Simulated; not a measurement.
In the unnamed program at the LDA level (PAW), Rh in the fcc (Cu type) structure (Fm-3m) relaxes to a = 3.754 Å. Rh has 12 nearest neighbours from 2.65 Å (cuboctahedral).

Electronic character: metallic (no gap).

Measured, for comparison: a (Å) 3.794 [static lattice; 0 K; as given in Daniel Mejia-Rodriguez, S. B. Trickey, Physical review. B. (2018), arXiv:1807.09216] against 3.754. The calculation is for a static lattice.

The cell was relaxed with LDA under the symmetry of its start. The run is not spin-polarised. Scalar-relativistic: spin–orbit coupling is off unless named, which matters more the heavier the elements.

Potentials: the earlier of the program's two PAW sets. The files were generated under PBE; for other functionals the program regenerates the frozen cores, and for LDA and PBEsol the local potential too.
